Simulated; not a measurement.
### Question
Ni (fcc (Cu type), Fm-3m) is relaxed with PBEsol in a plane-wave PAW code. What lattice parameters of the conventional cell result?

### Answer
a = 3.457 Å.

Measured, for comparison: a (Å) 3.508 [static lattice; 0 K; as given in Daniel Mejia-Rodriguez, S. B. Trickey, Physical review. B. (2018), arXiv:1807.09216] against 3.457. The calculation is for a static lattice.

Symmetry was held in the PBEsol relaxation. The workflow began spin-polarised and lost its moments. Textbook magnetic order: ferromagnetic.

Potentials: the later of the program's two PAW sets.
